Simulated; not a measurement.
# C4H7N: geometry at several levels

Aim: geometry at several levels, for C4H7N, with the cost of each level.

Program: an electronic-structure code. Level of theory: the levels named in each step. These are calculated values, not measurements.

**Measured values to compare with.**

From NIST CCCBDB Release 22 (SRD 101), experimental dipoles, for the gas of C4H7N: dipole moment 4.07 D.

The results are compared with them further down.

### Step 1. The starting structure

Bond lengths: C1–C2 1.523 Å, C2–C3 1.535 Å, C3–C4 1.441 Å, C4–N5 1.143 Å, C1–H6 1.088 Å, C1–H7 1.088 Å, C1–H8 1.087 Å, C2–H9 1.092 Å, C2–H10 1.092 Å, C3–H11 1.094 Å, C3–H12 1.094 Å. Angles (14 of 19 angles, heavy atoms first): C1–C2–C3 111.6°, C2–C3–C4 111.1°, C3–C4–N5 179.3°, C1–C2–H9 109.6°, C1–C2–H10 109.9°, C3–C2–H9 109.1°, C3–C2–H10 108.6°, C2–C1–H6 110.7°, C2–C1–H7 110.4°, C2–C1–H8 110.4°, C2–C3–H11 110.4°, C2–C3–H12 110.2°, C4–C3–H11 108.1°, C4–C3–H12 108.4°.

As a file:

```xyz
12

C    -1.8005   -0.5803    0.2197
C    -0.5265   -1.2142   -0.3239
C     0.7260   -0.6217    0.3364
C     0.8767    0.7719    0.0042
N     0.9872    1.8760   -0.2707
H    -1.8929   -0.7597    1.2893
H    -1.7915    0.4945    0.0507
H    -2.6733   -0.9993   -0.2750
H    -0.4704   -1.0579   -1.4034
H    -0.5403   -2.2907   -0.1402
H     1.6215   -1.1511   -0.0016
H     0.6588   -0.7118    1.4247
```

### Step 2. A rough first relaxation, PBE-D4/def2-SVP

This run stands in another session on the same molecule. It ended at:

```xyz
12

C    -1.8289   -0.5854    0.2095
C    -0.5380   -1.2153   -0.3130
C     0.7389   -0.6183    0.3176
C     0.9180    0.8048    0.0240
N     1.0407    1.9424   -0.2272
H    -1.9340   -0.7288    1.3054
H    -1.8534    0.5059    0.0101
H    -2.7182   -1.0361   -0.2748
H    -0.4765   -1.1040   -1.4164
H    -0.5307   -2.3070   -0.1092
H     1.6412   -1.1603   -0.0386
H     0.7158   -0.7423    1.4229
```

### Step 3. Relaxation, r2SCAN-D4/def2-TZVPP

Input file input.yaml:

```yaml
crystal:
  periodic: [false, false, false]
  atoms:
    - { symbol: C, position_ang: [-1.8288617, -0.58543417, 0.20946278] }
    - { symbol: C, position_ang: [-0.53797602, -1.21525797, -0.31295147] }
    - { symbol: C, position_ang: [0.73892273, -0.6183327, 0.31755019] }
    - { symbol: C, position_ang: [0.91797043, 0.80478146, 0.02396535] }
    - { symbol: "N", position_ang: [1.04068852, 1.94243619, -0.22717567] }
    - { symbol: H, position_ang: [-1.93403897, -0.72877991, 1.30540042] }
    - { symbol: H, position_ang: [-1.85341823, 0.50593716, 0.0101016] }
    - { symbol: H, position_ang: [-2.71817114, -1.03609757, -0.27478539] }
    - { symbol: H, position_ang: [-0.47652409, -1.10401075, -1.41642448] }
    - { symbol: H, position_ang: [-0.53068328, -2.30698061, -0.10917625] }
    - { symbol: H, position_ang: [1.64116564, -1.16032865, -0.03861009] }
    - { symbol: H, position_ang: [0.7157861, -0.74226247, 1.422883] }
basis:
  gaussian: { orbitals: def2-TZVPP }
hamiltonian:
  xc: r2scan
  dispersion: d4
relax:
  f_tol: 0.002
  max_steps: 150
```

The run is started by

```
> dft run input.yaml --threads 4 --pin off --max-ram 10240MiB --backend cpu --events-out ev --progress --plain --runs-dir out
```

The log of the run, cut to the lines that bear on the results:

```text
Warning: RAYON_NUM_THREADS=4 ignored (pool sized by the plan → 4); use --threads N
[...]
Functional definition: r2SCAN
[...]
1288 factors; their error is unknown
[...]
mean field -5750.50782138 eV, -211.3272646015 hartree, gradient 5.6e-5 eV, S^2 0.000000; 0 other end points of the search recorded, 0 dependent functions left out
[...]
reference -5750.50783306 eV, -211.3272650308 hartree; 19, 19 occupied and 234, 234 virtual orbitals, 1288 factors
relax step   1: F+E_penalty+E_count = -5750.56137741 eV  Δ(F+E_penalty+E_count) = +0.000e0 eV  max|allowed force component| = 1.856e0 eV/Å  Δτ_max = 0.0000 Å  (31 SCF iters, accepted)
[...]
relax step   6: F+E_penalty+E_count = -5750.61861062 eV  Δ(F+E_penalty+E_count) = -7.564e-6 eV  max|allowed force component| = 3.336e-3 eV/Å  Δτ_max = 0.0021 Å  (34 SCF iters, accepted)
[...]
relax step   7: F+E_penalty+E_count = -5750.61861255 eV  Δ(F+E_penalty+E_count) = -1.931e-6 eV  max|allowed force component| = 6.628e-4 eV/Å  Δτ_max = 0.0012 Å  (35 SCF iters, accepted)
1288 factors; their error is unknown
[...]
mean field -5750.56469253 eV, -211.3293545778 hartree, gradient 1.9e-5 eV, S^2 0.000000; 1 other end points of the search recorded, 0 dependent functions left out
[...]
reference -5750.56470408 eV, -211.3293550021 hartree; 19, 19 occupied and 234, 234 virtual orbitals, 1288 factors
Total energy: -5750.61862409 eV, -211.3313365261 hartree
Atom 0 at    -1.809525    -0.573639     0.206314 Å, force     0.000147     0.000487     0.000444 eV/Å
Atom 1 at    -0.534504    -1.218474    -0.316475 Å, force    -0.000148    -0.000663    -0.000097 eV/Å
Atom 2 at     0.734523    -0.628799     0.320263 Å, force     0.000256     0.000038     0.000104 eV/Å
Atom 3 at     0.888254     0.788880     0.032709 Å, force     0.000150     0.000296     0.000106 eV/Å
Atom 4 at     0.983981     1.912684    -0.213804 Å, force    -0.000119     0.000071     0.000003 eV/Å
Atom 5 at    -1.899214    -0.700832     1.288028 Å, force    -0.000018     0.000060    -0.000199 eV/Å
Atom 6 at    -1.823252     0.496969    -0.007248 Å, force    -0.000195    -0.000001     0.000013 eV/Å
Atom 7 at    -2.690237    -1.020112    -0.257058 Å, force    -0.000020    -0.000224    -0.000252 eV/Å
Atom 8 at    -0.469782    -1.104452    -1.401496 Å, force     0.000108    -0.000052     0.000111 eV/Å
Atom 9 at    -0.537279    -2.291757    -0.108964 Å, force    -0.000258     0.000075    -0.000078 eV/Å
Atom 10 at     1.626333    -1.149490    -0.039342 Å, force    -0.000036    -0.000077    -0.000108 eV/Å
Atom 11 at     0.705563    -0.755307     1.407314 Å, force     0.000133    -0.000011    -0.000045 eV/Å
Dipole moment:    -0.163293    -0.832926     0.142292 e Å
```

Wall time 53 s (4 threads of Arm Neoverse N1, shared host); peak memory 0.33 GiB.

Relaxation path:

```csv
step,E - E(step 1) (eV),largest force component (eV/Å)
1,0.0000,1.8556
2,-0.0535,0.1797
3,-0.0571,0.0301
4,-0.0572,0.0107
5,-0.0572,0.0046
6,-0.0572,0.0033
7,-0.0572,0.0007
```

Step 1 is the start.

Before: Bond lengths: C1–C2 1.528 Å, C2–C3 1.544 Å, C3–C4 1.464 Å, C4–N5 1.171 Å, C1–H6 1.110 Å, C1–H7 1.110 Å, C1–H8 1.108 Å, C2–H9 1.111 Å, C2–H10 1.111 Å, C3–H11 1.111 Å, C3–H12 1.112 Å. Angles (14 of 19 angles, heavy atoms first): C1–C2–C3 113.6°, C2–C3–C4 113.3°, C3–C4–N5 178.7°, C1–C2–H9 110.2°, C1–C2–H10 110.4°, C3–C2–H9 108.7°, C3–C2–H10 107.4°, C2–C1–H6 111.4°, C2–C1–H7 111.3°, C2–C1–H8 111.1°, C2–C3–H11 110.6°, C2–C3–H12 110.2°, C4–C3–H11 108.1°, C4–C3–H12 108.1°.

After: Bond lengths: C1–C2 1.521 Å, C2–C3 1.537 Å, C3–C4 1.455 Å, C4–N5 1.154 Å, C1–H6 1.093 Å, C1–H7 1.092 Å, C1–H8 1.091 Å, C2–H9 1.093 Å, C2–H10 1.093 Å, C3–H11 1.094 Å, C3–H12 1.095 Å. Angles (14 of 19 angles, heavy atoms first): C1–C2–C3 112.8°, C2–C3–C4 112.3°, C3–C4–N5 178.4°, C1–C2–H9 110.3°, C1–C2–H10 110.4°, C3–C2–H9 108.8°, C3–C2–H10 107.5°, C2–C1–H6 111.1°, C2–C1–H7 111.0°, C2–C1–H8 110.9°, C2–C3–H11 110.8°, C2–C3–H12 110.2°, C4–C3–H11 108.2°, C4–C3–H12 108.2°.

### Step 4. Relaxation, B3LYP-D4/def2-TZVPP

Changes to input.yaml since step 3:

```diff
@@ -18,3 +18,3 @@
 hamiltonian:
-  xc: r2scan
+  xc: { name: B3LYP }
   dispersion: d4
```

The run is started by

```
> dft run input.yaml --threads 4 --pin off --max-ram 10240MiB --backend cpu --events-out ev --progress --plain --runs-dir out
```

The log of the run, cut to the lines that bear on the results:

```text
Warning: RAYON_NUM_THREADS=4 ignored (pool sized by the plan → 4); use --threads N
[...]
Functional definition: B3LYP
[...]
1288 factors; their error is unknown
[...]
mean field -5754.30578561 eV, -211.4668372126 hartree, gradient 2.5e-5 eV, S^2 0.000000; 0 other end points of the search recorded, 0 dependent functions left out
[...]
reference -5754.30605731 eV, -211.4668471974 hartree; 19, 19 occupied and 234, 234 virtual orbitals, 1288 factors
relax step   1: F+E_penalty+E_count = -5754.63090707 eV  Δ(F+E_penalty+E_count) = +0.000e0 eV  max|allowed force component| = 2.373e0 eV/Å  Δτ_max = 0.0000 Å  (29 SCF iters, accepted)
[...]
relax step   5: F+E_penalty+E_count = -5754.70048558 eV  Δ(F+E_penalty+E_count) = -1.623e-5 eV  max|allowed force component| = 5.586e-3 eV/Å  Δτ_max = 0.0046 Å  (33 SCF iters, accepted)
[...]
Atom 2 at     0.736926    -0.625063     0.319957 Å, force     0.000300     0.000255    -0.000054 eV/Å
Atom 3 at     0.902459     0.795734     0.029803 Å, force     0.000542     0.000736     0.000332 eV/Å
Atom 4 at     1.010247     1.914262    -0.214601 Å, force    -0.000023    -0.000072     0.000158 eV/Å
Atom 5 at    -1.911091    -0.707538     1.287538 Å, force     0.000136     0.000127    -0.000149 eV/Å
Atom 6 at    -1.843018     0.491513    -0.004323 Å, force    -0.000607     0.000320    -0.000069 eV/Å
Atom 7 at    -2.692849    -1.031428    -0.258687 Å, force     0.000077    -0.000329    -0.000129 eV/Å
Atom 8 at    -0.473088    -1.101697    -1.398401 Å, force    -0.000087    -0.000114     0.000210 eV/Å
Atom 9 at    -0.535852    -2.286722    -0.109304 Å, force    -0.000158     0.000137    -0.000027 eV/Å
Atom 10 at     1.623384    -1.150906    -0.039753 Å, force    -0.000004    -0.000174    -0.000194 eV/Å
Atom 11 at     0.710701    -0.749950     1.405255 Å, force    -0.000081    -0.000005    -0.000141 eV/Å
Dipole moment:    -0.165616    -0.824150     0.141476 e Å
```

It took 43 s on 4 threads of Arm Neoverse N1, shared host; peak memory 0.68 GiB.

Relaxation path:

| step | energy from step 1 (eV) | largest force component (eV/Å) |
| --- | --- | --- |
| 1 | 0.0000 | 2.3726 |
| 2 | -0.0656 | 0.1974 |
| 3 | -0.0695 | 0.0187 |
| 4 | -0.0696 | 0.0114 |
| 5 | -0.0696 | 0.0056 |
| 6 | -0.0696 | 0.0013 |

Step 1 is the start.

Before: Bond lengths: C1–C2 1.528 Å, C2–C3 1.544 Å, C3–C4 1.464 Å, C4–N5 1.171 Å, C1–H6 1.110 Å, C1–H7 1.110 Å, C1–H8 1.108 Å, C2–H9 1.111 Å, C2–H10 1.111 Å, C3–H11 1.111 Å, C3–H12 1.112 Å. Angles (14 of 19 angles, heavy atoms first): C1–C2–C3 113.6°, C2–C3–C4 113.3°, C3–C4–N5 178.7°, C1–C2–H9 110.2°, C1–C2–H10 110.4°, C3–C2–H9 108.7°, C3–C2–H10 107.4°, C2–C1–H6 111.4°, C2–C1–H7 111.3°, C2–C1–H8 111.1°, C2–C3–H11 110.6°, C2–C3–H12 110.2°, C4–C3–H11 108.1°, C4–C3–H12 108.1°.

After: Bond lengths: C1–C2 1.525 Å, C2–C3 1.539 Å, C3–C4 1.460 Å, C4–N5 1.150 Å, C1–H6 1.092 Å, C1–H7 1.091 Å, C1–H8 1.090 Å, C2–H9 1.091 Å, C2–H10 1.092 Å, C3–H11 1.092 Å, C3–H12 1.093 Å. Angles (14 of 19 angles, heavy atoms first): C1–C2–C3 113.2°, C2–C3–C4 112.6°, C3–C4–N5 178.6°, C1–C2–H9 110.1°, C1–C2–H10 110.2°, C3–C2–H9 108.9°, C3–C2–H10 107.4°, C2–C1–H6 111.1°, C2–C1–H7 111.2°, C2–C1–H8 110.8°, C2–C3–H11 110.5°, C2–C3–H12 110.2°, C4–C3–H11 108.1°, C4–C3–H12 108.1°.

### Step 5. The levels compared

```csv
level,C1–C2 (Å),C2–C3 (Å),C3–C4 (Å),rotational constants (MHz),dipole (D),CPU time
r2SCAN-D4/def2-TZVPP,1.5214,1.5374,1.4547,"10138, 3278.5, 2719.4",4.13,3.3 min
B3LYP-D4/def2-TZVPP,1.5247,1.5387,1.4595,"10198, 3238.2, 2694.9",4.09,2.7 min
```

Constants are for the commonest isotopes at the equilibrium geometry; times are CPU times of the relaxations.

### Step 6. What came out

```
                    quantity    value
C1–C2 at B3LYP-D4/def2-TZVPP  1.525 Å
C2–C3 at B3LYP-D4/def2-TZVPP  1.539 Å
C3–C4 at B3LYP-D4/def2-TZVPP  1.460 Å
```

The C1–C2 distance spreads over 0.003 Å, from r2SCAN-D4/def2-TZVPP (shortest) to B3LYP-D4/def2-TZVPP. Measured dipole moment of C4H7N: 4.07 D (NIST CCCBDB Release 22 (SRD 101), experimental dipoles). This calculation gives 4.09 D (+0.6 %). That is B3LYP-D4/def2-TZVPP.
